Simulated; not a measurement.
# The boron atom (doublet): density functionals in def2-TZVP, part 2 of 2

Gaussian basis; def2-TZVP, all electrons in the functionals, frozen cores in the correlation of double hybrids and RPA.

## Step 15: wB97M-V (unrestricted)

in.yaml

```yaml
crystal:
  periodic: [false, false, false]
  atoms:
    - {symbol: B, position_ang: [0.000000, 0.000000, 0.000000]}
basis:
  gaussian: {orbitals: def2-TZVP}
magnetization: {spin_polarized: true, initial_magnetization: 1}
hamiltonian: {xc: {name: wB97M-V}}
output: {orbitals: {seedname: orbitals}}
```

The run is started by

```sh
$ dft run in.yaml --threads 1 --pin off --events-out ev --progress --plain --max-ram 2393MiB
```

Output:

```text
Functional definition: wB97M-V
  name "wB97M-V"
  cite "Mardirossian & Head-Gordon, J. Chem. Phys. 144, 214110 (2016) doi:10.1063/1.4952647"
  cite "Becke, J. Chem. Phys. 107, 8554 (1997) doi:10.1063/1.475007"
  cite "Vydrov & Van Voorhis, J. Chem. Phys. 133, 244103 (2010) doi:10.1063/1.3521275"
  # Of w^i u^j: cxij and so on, Table III.
  parameter omega = 0.3/bohr
  parameter cx = 0.15
  parameter cx01 = 1.007
  parameter cx10 = 0.259
  parameter css00 = 0.443
  parameter css04 = -1.437
  parameter css10 = -4.535
  parameter css20 = -3.390
  parameter css43 = 4.278
  parameter cos00 = 1.000
  parameter cos10 = 1.358
  parameter cos20 = 2.924
  parameter cos21 = -8.812
  parameter cos60 = -1.390
  parameter cos61 = 9.142
  parameter b = 6.0
  parameter c = 0.01
  gx(w, u) = 1 - cx + cx01*u + cx10*w
  gss(w, u) = css00 + css04*u^4 + css10*w + css20*w^2 + css43*w^4*u^3
  gos(w, u) = cos00 + cos10*w + (cos20 + cos21*u)*w^2 + (cos60 + cos61*u)*w^6
  exchange = spin_sum(e_x_unif_sr(omega)*gx(b97_w, b97_u_x)) + cx*exact_x_sr(omega) + exact_x_lr(omega)
  correlation = spin_sum(e_c_pw_mod_same_spin*gss(b97_w, b97_u_same))
      + integral(e_c_pw_mod_opposite_spin*gos(b97_w_opposite, b97_u_opposite)) + vv10(b, c)
169 factors; their error is unknown
46 factors; integrals over basis functions are off by at most 7.4e-5 eV
mean field evaluation 1: about -670.6965 eV, gradient 1.9e0 eV
mean field evaluation 2: about -670.7432 eV, gradient 6.0e-1 eV
mean field evaluation 4: about -670.7517 eV, gradient 2.7e-2 eV
mean field evaluation 8: about -670.7505 eV, gradient 1.1e-3 eV
mean field -670.75045830 eV, -24.6496246916 hartree, gradient 1.3e-5 eV, S^2 0.750920; 0 other end points of the search recorded, 0 dependent functions left out
reference -670.75048759 eV, -24.6496257680 hartree; 3, 2 occupied and 28, 29 virtual orbitals, 169 factors
Total energy: -670.75048759 eV, -24.6496257680 hartree
```

Run time: 0.48 s. Hardware: 1 thread of Arm Neoverse V2, shared host.

From the report: ⟨S²⟩ of the determinant 0.751 (pure doublet: 0.75).

## Step 16: HSE06 (unrestricted)

Edit in.yaml of step 15 so:

```diff
@@ -7,3 +7,2 @@
 magnetization: {spin_polarized: true, initial_magnetization: 1}
-hamiltonian: {xc: {name: wB97M-V}}
-output: {orbitals: {seedname: orbitals}}
+hamiltonian: {xc: {name: HSE06}}
```

The command is unchanged.

Output:

```text
Functional definition: HSE06
  name "HSE06"
  cite "Heyd, Scuseria & Ernzerhof, J. Chem. Phys. 118, 8207 (2003) doi:10.1063/1.1564060"
  cite "Krukau, Vydrov, Izmaylov & Scuseria, J. Chem. Phys. 125, 224106 (2006) doi:10.1063/1.2404663"
  cite "Heyd & Scuseria, J. Chem. Phys. 120, 7274 (2004) doi:10.1063/1.1668634"
  cite "Ernzerhof & Perdew, J. Chem. Phys. 109, 3313 (1998) doi:10.1063/1.476928"
  cite "Perdew, Burke & Ernzerhof, Phys. Rev. Lett. 77, 3865 (1996) doi:10.1103/PhysRevLett.77.3865"
  parent pbe
  parameter a = 0.25
  parameter omega = 0.11/bohr
  # The whole range is PBE's own exchange, as in plane waves. The composition of these papers is wPBEh.
  exchange = pbe_x - a*pbe_x_sr(omega) + a*exact_x_sr(omega)
  correlation = pbe_c
169 factors; their error is unknown
15 factors; integrals over basis functions are off by at most 4.4e-5 eV
mean field evaluation 1: about -669.7693 eV, gradient 2.9e0 eV
mean field evaluation 2: about -669.8408 eV, gradient 6.8e-1 eV
mean field evaluation 4: about -669.8453 eV, gradient 7.3e-3 eV
mean field evaluation 8: about -669.8444 eV, gradient 6.0e-4 eV
mean field -669.84435782 eV, -24.6163261132 hartree, gradient 6.1e-5 eV, S^2 0.754151; 0 other end points of the search recorded, 0 dependent functions left out
reference -669.84438688 eV, -24.6163271811 hartree; 3, 2 occupied and 28, 29 virtual orbitals, 169 factors
Total energy: -669.84438688 eV, -24.6163271811 hartree
```

Run time: 0.24 s. Hardware: 1 thread of Arm Neoverse V2, shared host.

From the report: ⟨S²⟩ of the determinant 0.754 (pure doublet: 0.75).

## Step 17: B2PLYP (unrestricted)

Edit in.yaml of step 16 so:

```diff
@@ -7,2 +7,3 @@
 magnetization: {spin_polarized: true, initial_magnetization: 1}
-hamiltonian: {xc: {name: HSE06}}
+hamiltonian: {xc: {name: B2PLYP}}
+correlation: {electrons: outside_noble_gas}
```

Launched as before.

Output:

```text
Functional definition: B2PLYP
  name "B2PLYP"
  cite "Grimme, J. Chem. Phys. 124, 034108 (2006) doi:10.1063/1.2148954"
  cite "Becke, Phys. Rev. A 38, 3098 (1988) doi:10.1103/PhysRevA.38.3098"
  cite "Lee, Yang & Parr, Phys. Rev. B 37, 785 (1988) doi:10.1103/PhysRevB.37.785"
  parameter a = 0.53
  parameter c = 0.27
  exchange = (1 - a)*b88_x + a*exact_x
  correlation = (1 - c)*lyp_c + c*(mp2_os + mp2_ss)
190 factors; integrals over basis functions are off by at most 9.3e-5 eV
mean field evaluation 1: about -669.8094 eV, gradient 3.1e0 eV
mean field evaluation 2: about -669.8096 eV, gradient 3.1e0 eV
mean field evaluation 4: about -669.9452 eV, gradient 7.8e-2 eV
mean field evaluation 8: about -669.9453 eV, gradient 3.6e-3 eV
mean field -669.94530267 eV, -24.6200357679 hartree, gradient 2.7e-6 eV, S^2 0.755676; 0 other end points of the search recorded, 0 dependent functions left out
1 core orbitals not correlated: weight in the atoms' cores, before any rotation towards them, 1.000 or more for the frozen orbitals, at most 0.000 for the correlated occupied ones
reference -669.94539979 eV, -24.6200393371 hartree; 2, 1 occupied and 28, 29 virtual orbitals, 190 factors
second order -1.55359595 eV of doubles, -0.00000000 eV of singles
Total energy: -670.36487070 eV, -24.6354546086 hartree
```

It took 0.21 s on 1 thread of Arm Neoverse V2, shared host.

From the report: ⟨S²⟩ of the determinant 0.756 (pure doublet: 0.75).

## Step 18: PBE-QIDH (unrestricted)

Edit in.yaml of step 17 so:

```diff
@@ -7,3 +7,3 @@
 magnetization: {spin_polarized: true, initial_magnetization: 1}
-hamiltonian: {xc: {name: B2PLYP}}
+hamiltonian: {xc: {name: PBE-QIDH}}
 correlation: {electrons: outside_noble_gas}
```

Launched as before.

Output:

```text
Functional definition: PBE-QIDH
  name "PBE-QIDH"
  cite "Brémond, Sancho-García, Pérez-Jiménez & Adamo, J. Chem. Phys. 141, 031101 (2014) doi:10.1063/1.4890314"
  cite "Perdew, Burke & Ernzerhof, Phys. Rev. Lett. 77, 3865 (1996) doi:10.1103/PhysRevLett.77.3865"
  parameter a = 3^(-1/3)
  parameter c = 1/3
  exchange = (1 - a)*pbe_x + a*exact_x
  correlation = (1 - c)*pbe_c + c*(mp2_os + mp2_ss)
190 factors; integrals over basis functions are off by at most 9.3e-5 eV
mean field evaluation 1: about -669.0932 eV, gradient 3.5e0 eV
mean field evaluation 2: about -669.0933 eV, gradient 3.5e0 eV
mean field evaluation 4: about -669.2955 eV, gradient 1.5e-1 eV
mean field evaluation 8: about -669.2958 eV, gradient 6.7e-4 eV
mean field evaluation 16: about -669.0111 eV, gradient 1.9e0 eV
mean field -669.29582719 eV, -24.5961679842 hartree, gradient 1.7e-6 eV, S^2 0.756929; 2 other end points of the search recorded, 0 dependent functions left out
1 core orbitals not correlated: weight in the atoms' cores, before any rotation towards them, 1.000 or more for the frozen orbitals, at most 0.000 for the correlated occupied ones
reference -669.29583631 eV, -24.5961683193 hartree; 2, 1 occupied and 28, 29 virtual orbitals, 190 factors
second order -1.40210611 eV of doubles, -0.00000000 eV of singles
Total energy: -669.76320501 eV, -24.6133438024 hartree
```

Wall time 0.24 s (1 thread of Arm Neoverse V2, shared host).

From the report: ⟨S²⟩ of the determinant 0.757 (pure doublet: 0.75).

## Step 19: RPA-PBE

in.yaml

```yaml
crystal:
  periodic: [false, false, false]
  atoms:
    - {symbol: B, position_ang: [0.000000, 0.000000, 0.000000]}
basis:
  gaussian: {orbitals: def2-TZVP}
magnetization: {spin_polarized: true, initial_magnetization: 1}
hamiltonian: {xc: {name: PBE}}
correlation: {method: rpa, electrons: outside_noble_gas}
```

The command is unchanged.

Output:

```text
Functional definition: PBE
  name "PBE"
  cite "Perdew, Burke & Ernzerhof, Phys. Rev. Lett. 77, 3865 (1996) doi:10.1103/PhysRevLett.77.3865"
  parent pbe
  parameter kappa = 0.804
  parameter beta = 0.06672455060314922
  exchange = pbe_x(kappa = kappa, mu = beta*pi^2/3)
  correlation = pbe_c(beta = beta)
190 factors; integrals over basis functions are off by at most 9.3e-5 eV
mean field evaluation 1: about -669.5594 eV, gradient 3.5e0 eV
mean field evaluation 2: about -669.5587 eV, gradient 3.5e0 eV
mean field evaluation 4: about -669.6740 eV, gradient 2.6e-1 eV
mean field evaluation 8: about -669.6744 eV, gradient 6.2e-5 eV
mean field evaluation 16: about -669.6744 eV, gradient 1.2e-4 eV
mean field evaluation 32: about -669.6744 eV, gradient 4.7e-2 eV
mean field -669.67443252 eV, -24.6100814734 hartree, gradient 6.4e-6 eV, S^2 0.753232; 3 other end points of the search recorded, 0 dependent functions left out
1 core orbitals not correlated: weight in the atoms' cores, before any rotation towards them, 1.000 or more for the frozen orbitals, at most 0.000 for the correlated occupied ones
reference -667.47290740 eV, -24.5291769176 hartree; 2, 1 occupied and 28, 29 virtual orbitals, 190 factors
Total energy: -670.88557059 eV, -24.6545899765 hartree
```

Run time: 0.36 s. Hardware: 1 thread of Arm Neoverse V2, shared host.

From the report: ⟨S²⟩ of the determinant 0.753 (pure doublet: 0.75).

## Step 20: Side by side

| functional | energy (eV) | ⟨S²⟩ | time |
| --- | --- | --- | --- |
| SPW92 | -662.6707 | 0.752 | 0.15 s |
| PBE | -669.6745 | 0.753 | 0.24 s |
| BLYP | -670.8009 | 0.753 | 0.3 s |
| revPBE | -670.8383 | 0.754 | 0.24 s |
| r2SCAN | -670.4000 | 0.757 | 0.84 s |
| B97M-V | -671.2407 | 0.752 | 1 s |
| PBE0 | -669.8974 | 0.754 | 0.18 s |
| B3LYP | -671.1394 | 0.753 | 0.18 s |
| r2SCANh | -670.4235 | 0.757 | 0.51 s |
| r2SCAN0 | -670.4596 | 0.758 | 0.57 s |
| BHLYP | -670.8639 | 0.755 | 0.18 s |
| CAM-B3LYP | -670.5069 | 0.754 | 0.24 s |
| wB97X-V | -670.8634 | 0.753 | 0.45 s |
| wB97M-V | -670.7505 | 0.751 | 0.48 s |
| HSE06 | -669.8444 | 0.754 | 0.24 s |
| B2PLYP | -670.3649 | 0.756 | 0.21 s |
| PBE-QIDH | -669.7632 | 0.757 | 0.24 s |
| RPA-PBE | -670.8856 | 0.753 | 0.36 s |

Orbital levels of the runs that wrote orbitals: PBE HOMO -4.15, LUMO -3.61 eV; PBE0 HOMO -5.36, LUMO -2.44 eV; wB97M-V HOMO -7.18, LUMO -0.39 eV.

## Step 21: Outcome

What follows sums up all 2 parts.

| quantity | value |
| --- | --- |
| spread of total energies | 8.6 eV |
| quickest, slowest | SPW92 0.15 s, B97M-V 1 s |

**Reading.** Total energies of different functionals can't be ranked; only differences within one functional count. These atomic energies are the zero for atomisation energies at the same level.
